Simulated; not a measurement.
# SiClO (quartet): PBE, BLYP, r2SCAN, B97M-V, PBE0, B3LYP over vertical spin and charge gaps, def2-QZVPP

How well do these functionals follow the top wave-function level for SiClO (quartet) over vertical spin and charge gaps?

The runs use an electronic-structure code, Gaussian basis; def2-QZVPP, all electrons in the functionals.

The runs, in order: PBE, BLYP, r2SCAN, B97M-V, PBE0, B3LYP, at charge 0, quartet; charge 0, doublet; charge 0, sextet; charge 1, triplet; charge 1, quintet.

### Step 1. The system

The geometry is a PBE0/def2-TZVP stationary point (not a proven minimum).

3 atoms, charge 0, spin multiplicity 4.

Atoms are counted from 1 here; the program's logs count them from 0.

Bond lengths: Cl1–Si3 2.238 Å, O2–Si3 1.908 Å. Angles: Cl1–Si3–O2 65.5°.

No dispersion term is added; B97M-V holds VV10 nonlocal correlation. B3LYP takes the VWN-RPA correlation.

The geometry shown and the zero of energy belong to the point charge 0, quartet. The yardstick, UCCSD(T), and other wave-function levels (R restricted, U unrestricted, valence and pair active spaces) come from earlier runs.

### Step 2. PBE, charge 0, quartet

Input file in.yaml:

```yaml
crystal:
  periodic: [false, false, false]
  atoms:
    - {symbol: Cl, position_ang: [0.000000, -0.104654, 1.131961]}
    - {symbol: O, position_ang: [0.000000, 1.273898, -0.660805]}
    - {symbol: Si, position_ang: [0.000000, -0.593591, -1.052463]}
basis:
  gaussian: {orbitals: "def2-QZVPP.json"}
magnetization: {spin_polarized: true, initial_magnetization: 3}
hamiltonian: {xc: {name: PBE}}
output: {orbitals: {seedname: orbitals}}
```

Run with:

```sh
> dft run in.yaml --threads 1 --pin off --events-out ev --progress --plain --max-ram 2393MiB
```

The program printed, cut to the lines that bear on the results:

```text
Functional definition: PBE
  name "PBE"
  cite "Perdew, Burke & Ernzerhof, Phys. Rev. Lett. 77, 3865 (1996) doi:10.1103/PhysRevLett.77.3865"
  parent pbe
[...]
861 factors; their error is unknown
[...]
mean field -22434.02987595 eV, -824.4353916095 hartree, gradient 8.7e-6 eV, S^2 3.758944; 8 other end points of the search recorded, 0 dependent functions left out
reference -22434.02991253 eV, -824.4353929538 hartree; 21, 18 occupied and 176, 179 virtual orbitals, 861 factors
Total energy: -22434.02991253 eV, -824.4353929538 hartree
```

It took 67 s on 1 thread of Arm Neoverse V1, shared host; peak memory 0.48 GiB.

From the report: ⟨S²⟩ of the determinant 3.759 (pure quartet: 3.75).

### Step 3. PBE, charge 0, doublet

Changes to in.yaml since step 2:

```diff
@@ -8,3 +8,3 @@
   gaussian: {orbitals: "def2-QZVPP.json"}
-magnetization: {spin_polarized: true, initial_magnetization: 3}
+magnetization: {spin_polarized: true, initial_magnetization: 1}
 hamiltonian: {xc: {name: PBE}}
```

Launched as before.

The program printed, cut to the lines that bear on the results:

```text
Functional definition: PBE
  name "PBE"
  cite "Perdew, Burke & Ernzerhof, Phys. Rev. Lett. 77, 3865 (1996) doi:10.1103/PhysRevLett.77.3865"
  parent pbe
[...]
861 factors; their error is unknown
[...]
mean field -22436.88532950 eV, -824.5403275919 hartree, gradient 8.8e-5 eV, S^2 0.759487; 0 other end points of the search recorded, 0 dependent functions left out
reference -22436.88536261 eV, -824.5403288087 hartree; 20, 19 occupied and 177, 178 virtual orbitals, 861 factors
Total energy: -22436.88536261 eV, -824.5403288087 hartree
```

It took 6 s on 1 thread of Arm Neoverse V1, shared host.

From the report: ⟨S²⟩ of the determinant 0.759 (pure doublet: 0.75).

From charge 0, quartet: -2.855 eV.

### Step 4. PBE, charge 0, sextet

Changes to in.yaml since step 3:

```diff
@@ -8,3 +8,3 @@
   gaussian: {orbitals: "def2-QZVPP.json"}
-magnetization: {spin_polarized: true, initial_magnetization: 1}
+magnetization: {spin_polarized: true, initial_magnetization: 5}
 hamiltonian: {xc: {name: PBE}}
```

Launched as before.

The program printed, cut to the lines that bear on the results:

```text
Functional definition: PBE
  name "PBE"
  cite "Perdew, Burke & Ernzerhof, Phys. Rev. Lett. 77, 3865 (1996) doi:10.1103/PhysRevLett.77.3865"
  parent pbe
[...]
861 factors; their error is unknown
[...]
mean field -22430.00660521 eV, -824.2875391370 hartree, gradient 4.3e-5 eV, S^2 8.757149; 4 other end points of the search recorded, 0 dependent functions left out
reference -22430.00664360 eV, -824.2875405479 hartree; 22, 17 occupied and 175, 180 virtual orbitals, 861 factors
Total energy: -22430.00664360 eV, -824.2875405479 hartree
```

Wall time 18 s (1 thread of Arm Neoverse V1, shared host); peak memory 0.41 GiB.

From the report: ⟨S²⟩ of the determinant 8.757 (pure sextet: 8.75).

From charge 0, quartet: +4.023 eV.

### Step 5. PBE, charge 1, triplet

Changes to in.yaml since step 4:

```diff
@@ -8,3 +8,4 @@
   gaussian: {orbitals: "def2-QZVPP.json"}
-magnetization: {spin_polarized: true, initial_magnetization: 5}
+total_charge: 1
+magnetization: {spin_polarized: true, initial_magnetization: 2}
 hamiltonian: {xc: {name: PBE}}
```

The command is unchanged.

The program printed, cut to the lines that bear on the results:

```text
Functional definition: PBE
  name "PBE"
  cite "Perdew, Burke & Ernzerhof, Phys. Rev. Lett. 77, 3865 (1996) doi:10.1103/PhysRevLett.77.3865"
  parent pbe
[...]
861 factors; their error is unknown
[...]
mean field -22426.73357168 eV, -824.1672573733 hartree, gradient 1.9e-5 eV, S^2 2.014761; 6 other end points of the search recorded, 0 dependent functions left out
reference -22426.73360526 eV, -824.1672586072 hartree; 20, 18 occupied and 177, 179 virtual orbitals, 861 factors
Total energy: -22426.73360526 eV, -824.1672586072 hartree
```

Run time: 29 s. Hardware: 1 thread of Arm Neoverse V1, shared host; peak memory 0.41 GiB.

From the report: ⟨S²⟩ of the determinant 2.015 (pure triplet: 2.00).

From charge 0, quartet: +7.296 eV.

### Step 6. PBE, charge 1, quintet

Changes to in.yaml since step 5:

```diff
@@ -9,3 +9,3 @@
 total_charge: 1
-magnetization: {spin_polarized: true, initial_magnetization: 2}
+magnetization: {spin_polarized: true, initial_magnetization: 4}
 hamiltonian: {xc: {name: PBE}}
```

Launched as before.

The program printed, cut to the lines that bear on the results:

```text
Functional definition: PBE
  name "PBE"
  cite "Perdew, Burke & Ernzerhof, Phys. Rev. Lett. 77, 3865 (1996) doi:10.1103/PhysRevLett.77.3865"
  parent pbe
[...]
861 factors; their error is unknown
[...]
mean field -22423.56485701 eV, -824.0508092569 hartree, gradient 4.4e-5 eV, S^2 6.008643; 7 other end points of the search recorded, 0 dependent functions left out
reference -22423.56489698 eV, -824.0508107258 hartree; 21, 17 occupied and 176, 180 virtual orbitals, 861 factors
Total energy: -22423.56489698 eV, -824.0508107258 hartree
```

Wall time 26 s (1 thread of Arm Neoverse V1, shared host); peak memory 0.44 GiB.

From the report: ⟨S²⟩ of the determinant 6.009 (pure quintet: 6.00).

From charge 0, quartet: +10.465 eV.

### Step 7. BLYP, charge 0, quartet

Changes to in.yaml since step 6:

```diff
@@ -8,5 +8,3 @@
   gaussian: {orbitals: "def2-QZVPP.json"}
-total_charge: 1
-magnetization: {spin_polarized: true, initial_magnetization: 4}
-hamiltonian: {xc: {name: PBE}}
-output: {orbitals: {seedname: orbitals}}
+magnetization: {spin_polarized: true, initial_magnetization: 3}
+hamiltonian: {xc: {name: BLYP}}
```

The command is unchanged.

The program printed, cut to the lines that bear on the results:

```text
Functional definition: BLYP
  name "BLYP"
  cite "Becke, Phys. Rev. A 38, 3098 (1988) doi:10.1103/PhysRevA.38.3098"
  cite "Lee, Yang & Parr, Phys. Rev. B 37, 785 (1988) doi:10.1103/PhysRevB.37.785"
[...]
861 factors; their error is unknown
[...]
mean field -22445.21368482 eV, -824.8463890050 hartree, gradient 1.6e-5 eV, S^2 3.758875; 12 other end points of the search recorded, 0 dependent functions left out
reference -22445.21395777 eV, -824.8463990355 hartree; 21, 18 occupied and 176, 179 virtual orbitals, 861 factors
Total energy: -22445.21395777 eV, -824.8463990355 hartree
```

Run time: 58 s. Hardware: 1 thread of Arm Neoverse V1, shared host; peak memory 0.45 GiB.

From the report: ⟨S²⟩ of the determinant 3.759 (pure quartet: 3.75).

### Step 8. BLYP, charge 0, doublet

Changes to in.yaml since step 7:

```diff
@@ -8,3 +8,3 @@
   gaussian: {orbitals: "def2-QZVPP.json"}
-magnetization: {spin_polarized: true, initial_magnetization: 3}
+magnetization: {spin_polarized: true, initial_magnetization: 1}
 hamiltonian: {xc: {name: BLYP}}
```

Same command.

The program printed, cut to the lines that bear on the results:

```text
Functional definition: BLYP
  name "BLYP"
  cite "Becke, Phys. Rev. A 38, 3098 (1988) doi:10.1103/PhysRevA.38.3098"
  cite "Lee, Yang & Parr, Phys. Rev. B 37, 785 (1988) doi:10.1103/PhysRevB.37.785"
[...]
861 factors; their error is unknown
[...]
mean field -22448.13095080 eV, -824.9535965522 hartree, gradient 2.6e-5 eV, S^2 0.758888; 0 other end points of the search recorded, 0 dependent functions left out
reference -22448.13122025 eV, -824.9536064545 hartree; 20, 19 occupied and 177, 178 virtual orbitals, 861 factors
Total energy: -22448.13122025 eV, -824.9536064545 hartree
```

It took 6.5 s on 1 thread of Arm Neoverse V1, shared host.

From the report: ⟨S²⟩ of the determinant 0.759 (pure doublet: 0.75).

From charge 0, quartet: -2.917 eV.

### Step 9. BLYP, charge 0, sextet

Changes to in.yaml since step 8:

```diff
@@ -8,3 +8,3 @@
   gaussian: {orbitals: "def2-QZVPP.json"}
-magnetization: {spin_polarized: true, initial_magnetization: 1}
+magnetization: {spin_polarized: true, initial_magnetization: 5}
 hamiltonian: {xc: {name: BLYP}}
```

The command is unchanged.

The program printed, cut to the lines that bear on the results:

```text
Functional definition: BLYP
  name "BLYP"
  cite "Becke, Phys. Rev. A 38, 3098 (1988) doi:10.1103/PhysRevA.38.3098"
  cite "Lee, Yang & Parr, Phys. Rev. B 37, 785 (1988) doi:10.1103/PhysRevB.37.785"
[...]
861 factors; their error is unknown
[...]
mean field -22440.91755908 eV, -824.6885092960 hartree, gradient 6.3e-5 eV, S^2 8.757861; 4 other end points of the search recorded, 0 dependent functions left out
reference -22440.91782817 eV, -824.6885191848 hartree; 22, 17 occupied and 175, 180 virtual orbitals, 861 factors
Total energy: -22440.91782817 eV, -824.6885191848 hartree
```

Run time: 18 s. Hardware: 1 thread of Arm Neoverse V1, shared host; peak memory 0.41 GiB.

From the report: ⟨S²⟩ of the determinant 8.758 (pure sextet: 8.75).

From charge 0, quartet: +4.296 eV.

### Step 10. BLYP, charge 1, triplet

Changes to in.yaml since step 9:

```diff
@@ -8,3 +8,4 @@
   gaussian: {orbitals: "def2-QZVPP.json"}
-magnetization: {spin_polarized: true, initial_magnetization: 5}
+total_charge: 1
+magnetization: {spin_polarized: true, initial_magnetization: 2}
 hamiltonian: {xc: {name: BLYP}}
```

Same command.

The program printed, cut to the lines that bear on the results:

```text
Functional definition: BLYP
  name "BLYP"
  cite "Becke, Phys. Rev. A 38, 3098 (1988) doi:10.1103/PhysRevA.38.3098"
  cite "Lee, Yang & Parr, Phys. Rev. B 37, 785 (1988) doi:10.1103/PhysRevB.37.785"
[...]
861 factors; their error is unknown
[...]
mean field -22438.13125764 eV, -824.5861146068 hartree, gradient 1.8e-5 eV, S^2 2.014276; 6 other end points of the search recorded, 0 dependent functions left out
reference -22438.13153075 eV, -824.5861246433 hartree; 20, 18 occupied and 177, 179 virtual orbitals, 861 factors
Total energy: -22438.13153075 eV, -824.5861246433 hartree
```

Run time: 31 s. Hardware: 1 thread of Arm Neoverse V1, shared host; peak memory 0.41 GiB.

From the report: ⟨S²⟩ of the determinant 2.014 (pure triplet: 2.00).

From charge 0, quartet: +7.082 eV.

### Step 11. BLYP, charge 1, quintet

Changes to in.yaml since step 10:

```diff
@@ -9,3 +9,3 @@
 total_charge: 1
-magnetization: {spin_polarized: true, initial_magnetization: 2}
+magnetization: {spin_polarized: true, initial_magnetization: 4}
 hamiltonian: {xc: {name: BLYP}}
```

The command is unchanged.

The program printed, cut to the lines that bear on the results:

```text
Functional definition: BLYP
  name "BLYP"
  cite "Becke, Phys. Rev. A 38, 3098 (1988) doi:10.1103/PhysRevA.38.3098"
  cite "Lee, Yang & Parr, Phys. Rev. B 37, 785 (1988) doi:10.1103/PhysRevB.37.785"
[...]
861 factors; their error is unknown
[...]
mean field -22434.78820057 eV, -824.4632595253 hartree, gradient 7.4e-5 eV, S^2 6.009287; 7 other end points of the search recorded, 0 dependent functions left out
reference -22434.78847801 eV, -824.4632697211 hartree; 21, 17 occupied and 176, 180 virtual orbitals, 861 factors
Total energy: -22434.78847801 eV, -824.4632697211 hartree
```

Run time: 32 s. Hardware: 1 thread of Arm Neoverse V1, shared host; peak memory 0.47 GiB.

From the report: ⟨S²⟩ of the determinant 6.009 (pure quintet: 6.00).

From charge 0, quartet: +10.425 eV.

### Step 12. r2SCAN, charge 0, quartet

Changes to in.yaml since step 11:

```diff
@@ -8,4 +8,3 @@
   gaussian: {orbitals: "def2-QZVPP.json"}
-total_charge: 1
-magnetization: {spin_polarized: true, initial_magnetization: 4}
-hamiltonian: {xc: {name: BLYP}}
+magnetization: {spin_polarized: true, initial_magnetization: 3}
+hamiltonian: {xc: {name: r2SCAN}}
```

Same command.

The program printed, cut to the lines that bear on the results:

```text
Functional definition: r2SCAN
  name "r2SCAN"
  cite "Furness, Kaplan, Ning, Perdew & Sun, J. Phys. Chem. Lett. 11, 8208 (2020) doi:10.1021/acs.jpclett.0c02405"
  cite "Furness, Kaplan, Ning, Perdew & Sun, J. Phys. Chem. Lett. 11, 9248 (2020) doi:10.1021/acs.jpclett.0c03077"
  parent r2scan
[...]
861 factors; their error is unknown
[...]
mean field -22442.42808300 eV, -824.7440200260 hartree, gradient 8.9e-6 eV, S^2 3.772103; 14 other end points of the search recorded, 0 dependent functions left out
reference -22442.42809744 eV, -824.7440205569 hartree; 21, 18 occupied and 176, 179 virtual orbitals, 861 factors
Total energy: -22442.42809744 eV, -824.7440205569 hartree
```

Wall time 2.9 min (1 thread of Arm Neoverse V1, shared host); peak memory 0.53 GiB.

From the report: ⟨S²⟩ of the determinant 3.772 (pure quartet: 3.75).

### Step 13. r2SCAN, charge 0, doublet

Changes to in.yaml since step 12:

```diff
@@ -8,3 +8,3 @@
   gaussian: {orbitals: "def2-QZVPP.json"}
-magnetization: {spin_polarized: true, initial_magnetization: 3}
+magnetization: {spin_polarized: true, initial_magnetization: 1}
 hamiltonian: {xc: {name: r2SCAN}}
```

Launched as before.

The program printed, cut to the lines that bear on the results:

```text
Functional definition: r2SCAN
  name "r2SCAN"
  cite "Furness, Kaplan, Ning, Perdew & Sun, J. Phys. Chem. Lett. 11, 8208 (2020) doi:10.1021/acs.jpclett.0c02405"
  cite "Furness, Kaplan, Ning, Perdew & Sun, J. Phys. Chem. Lett. 11, 9248 (2020) doi:10.1021/acs.jpclett.0c03077"
  parent r2scan
[...]
861 factors; their error is unknown
[...]
mean field -22445.18486976 eV, -824.8453300709 hartree, gradient 2.5e-5 eV, S^2 0.766789; 0 other end points of the search recorded, 0 dependent functions left out
reference -22445.18488238 eV, -824.8453305349 hartree; 20, 19 occupied and 177, 178 virtual orbitals, 861 factors
Total energy: -22445.18488238 eV, -824.8453305349 hartree
```

Run time: 17 s. Hardware: 1 thread of Arm Neoverse V1, shared host; peak memory 0.41 GiB.

From the report: ⟨S²⟩ of the determinant 0.767 (pure doublet: 0.75).

From charge 0, quartet: -2.757 eV.

### Step 14. r2SCAN, charge 0, sextet

Changes to in.yaml since step 13:

```diff
@@ -8,3 +8,3 @@
   gaussian: {orbitals: "def2-QZVPP.json"}
-magnetization: {spin_polarized: true, initial_magnetization: 1}
+magnetization: {spin_polarized: true, initial_magnetization: 5}
 hamiltonian: {xc: {name: r2SCAN}}
```

Same command.

The program printed, cut to the lines that bear on the results:

```text
Functional definition: r2SCAN
  name "r2SCAN"
  cite "Furness, Kaplan, Ning, Perdew & Sun, J. Phys. Chem. Lett. 11, 8208 (2020) doi:10.1021/acs.jpclett.0c02405"
  cite "Furness, Kaplan, Ning, Perdew & Sun, J. Phys. Chem. Lett. 11, 9248 (2020) doi:10.1021/acs.jpclett.0c03077"
  parent r2scan
[...]
861 factors; their error is unknown
[...]
mean field -22438.73961995 eV, -824.6084715092 hartree, gradient 7.5e-5 eV, S^2 8.765755; 1 other end points of the search recorded, 0 dependent functions left out
reference -22438.73963540 eV, -824.6084720768 hartree; 22, 17 occupied and 175, 180 virtual orbitals, 861 factors
Total energy: -22438.73963540 eV, -824.6084720768 hartree
```

Wall time 18 s (1 thread of Arm Neoverse V1, shared host); peak memory 0.28 GiB.

From the report: ⟨S²⟩ of the determinant 8.766 (pure sextet: 8.75).

From charge 0, quartet: +3.688 eV.

### Step 15. r2SCAN, charge 1, triplet

Changes to in.yaml since step 14:

```diff
@@ -8,3 +8,4 @@
   gaussian: {orbitals: "def2-QZVPP.json"}
-magnetization: {spin_polarized: true, initial_magnetization: 5}
+total_charge: 1
+magnetization: {spin_polarized: true, initial_magnetization: 2}
 hamiltonian: {xc: {name: r2SCAN}}
```

Launched as before.

The program printed, cut to the lines that bear on the results:

```text
Functional definition: r2SCAN
  name "r2SCAN"
  cite "Furness, Kaplan, Ning, Perdew & Sun, J. Phys. Chem. Lett. 11, 8208 (2020) doi:10.1021/acs.jpclett.0c02405"
  cite "Furness, Kaplan, Ning, Perdew & Sun, J. Phys. Chem. Lett. 11, 9248 (2020) doi:10.1021/acs.jpclett.0c03077"
  parent r2scan
[...]
861 factors; their error is unknown
[...]
mean field -22435.00307041 eV, -824.4711558462 hartree, gradient 1.6e-5 eV, S^2 2.025234; 4 other end points of the search recorded, 0 dependent functions left out
reference -22435.00308284 eV, -824.4711563030 hartree; 20, 18 occupied and 177, 179 virtual orbitals, 861 factors
Total energy: -22435.00308284 eV, -824.4711563030 hartree
```

It took 48 s on 1 thread of Arm Neoverse V1, shared host; peak memory 0.44 GiB.

From the report: ⟨S²⟩ of the determinant 2.025 (pure triplet: 2.00).

From charge 0, quartet: +7.425 eV.

### Step 16. r2SCAN, charge 1, quintet

Changes to in.yaml since step 15:

```diff
@@ -9,3 +9,3 @@
 total_charge: 1
-magnetization: {spin_polarized: true, initial_magnetization: 2}
+magnetization: {spin_polarized: true, initial_magnetization: 4}
 hamiltonian: {xc: {name: r2SCAN}}
```

Launched as before.

The program printed, cut to the lines that bear on the results:

```text
Functional definition: r2SCAN
  name "r2SCAN"
  cite "Furness, Kaplan, Ning, Perdew & Sun, J. Phys. Chem. Lett. 11, 8208 (2020) doi:10.1021/acs.jpclett.0c02405"
  cite "Furness, Kaplan, Ning, Perdew & Sun, J. Phys. Chem. Lett. 11, 9248 (2020) doi:10.1021/acs.jpclett.0c03077"
  parent r2scan
[...]
861 factors; their error is unknown
[...]
mean field -22432.09549308 eV, -824.3643043504 hartree, gradient 5.2e-5 eV, S^2 6.019406; 0 other end points of the search recorded, 0 dependent functions left out
reference -22432.09550826 eV, -824.3643049080 hartree; 21, 17 occupied and 176, 180 virtual orbitals, 861 factors
Total energy: -22432.09550826 eV, -824.3643049080 hartree
```

Wall time 18 s (1 thread of Arm Neoverse V1, shared host); peak memory 0.41 GiB.

From the report: ⟨S²⟩ of the determinant 6.019 (pure quintet: 6.00).

From charge 0, quartet: +10.333 eV.

### Step 17. B97M-V, charge 0, quartet

Changes to in.yaml since step 16:

```diff
@@ -8,4 +8,3 @@
   gaussian: {orbitals: "def2-QZVPP.json"}
-total_charge: 1
-magnetization: {spin_polarized: true, initial_magnetization: 4}
-hamiltonian: {xc: {name: r2SCAN}}
+magnetization: {spin_polarized: true, initial_magnetization: 3}
+hamiltonian: {xc: {name: B97M-V}}
```

Launched as before.

The program printed, cut to the lines that bear on the results:

```text
Functional definition: B97M-V
  name "B97M-V"
  cite "Mardirossian & Head-Gordon, J. Chem. Phys. 142, 074111 (2015) doi:10.1063/1.4907719"
  cite "Becke, J. Chem. Phys. 107, 8554 (1997) doi:10.1063/1.475007"
  cite "Vydrov & Van Voorhis, J. Chem. Phys. 133, 244103 (2010) doi:10.1063/1.3521275"
  # Of w^i u^j: cxij and so on, Table III.
[...]
  gx(w, u) = cx00 + cx01*u + cx02*u^2 + (cx10 + cx11*u)*w
[...]
  gos(w, u) = cos00 + cos01*u + cos03*u^3 + cos10*w + cos32*w^3*u^2
[...]
      + integral(e_c_pw_mod_opposite_spin*gos(b97_w_opposite, b97_u_opposite)) + vv10(b, c)
861 factors; their error is unknown
[...]
mean field -22438.76037057 eV, -824.6092340802 hartree, gradient 7.2e-6 eV, S^2 3.767965; 8 other end points of the search recorded, 0 dependent functions left out
reference -22438.76042261 eV, -824.6092359928 hartree; 21, 18 occupied and 176, 179 virtual orbitals, 861 factors
Total energy: -22438.76042261 eV, -824.6092359928 hartree
```

Run time: 2.6 min. Hardware: 1 thread of Arm Neoverse V1, shared host; peak memory 0.62 GiB.

From the report: ⟨S²⟩ of the determinant 3.768 (pure quartet: 3.75).

### Step 18. B97M-V, charge 0, doublet

Changes to in.yaml since step 17:

```diff
@@ -8,3 +8,3 @@
   gaussian: {orbitals: "def2-QZVPP.json"}
-magnetization: {spin_polarized: true, initial_magnetization: 3}
+magnetization: {spin_polarized: true, initial_magnetization: 1}
 hamiltonian: {xc: {name: B97M-V}}
```

Same command.

The program printed, cut to the lines that bear on the results:

```text
Functional definition: B97M-V
  name "B97M-V"
  cite "Mardirossian & Head-Gordon, J. Chem. Phys. 142, 074111 (2015) doi:10.1063/1.4907719"
  cite "Becke, J. Chem. Phys. 107, 8554 (1997) doi:10.1063/1.475007"
  cite "Vydrov & Van Voorhis, J. Chem. Phys. 133, 244103 (2010) doi:10.1063/1.3521275"
  # Of w^i u^j: cxij and so on, Table III.
[...]
  gx(w, u) = cx00 + cx01*u + cx02*u^2 + (cx10 + cx11*u)*w
[...]
  gos(w, u) = cos00 + cos01*u + cos03*u^3 + cos10*w + cos32*w^3*u^2
[...]
      + integral(e_c_pw_mod_opposite_spin*gos(b97_w_opposite, b97_u_opposite)) + vv10(b, c)
861 factors; their error is unknown
[...]
mean field -22441.67408587 eV, -824.7163111425 hartree, gradient 2.0e-5 eV, S^2 0.765834; 1 other end points of the search recorded, 0 dependent functions left out
reference -22441.67413433 eV, -824.7163129236 hartree; 20, 19 occupied and 177, 178 virtual orbitals, 861 factors
Total energy: -22441.67413433 eV, -824.7163129236 hartree
```

Wall time 26 s (1 thread of Arm Neoverse V1, shared host); peak memory 0.47 GiB.

From the report: ⟨S²⟩ of the determinant 0.766 (pure doublet: 0.75).

From charge 0, quartet: -2.914 eV.

(Part 1 of 2 ends here.)
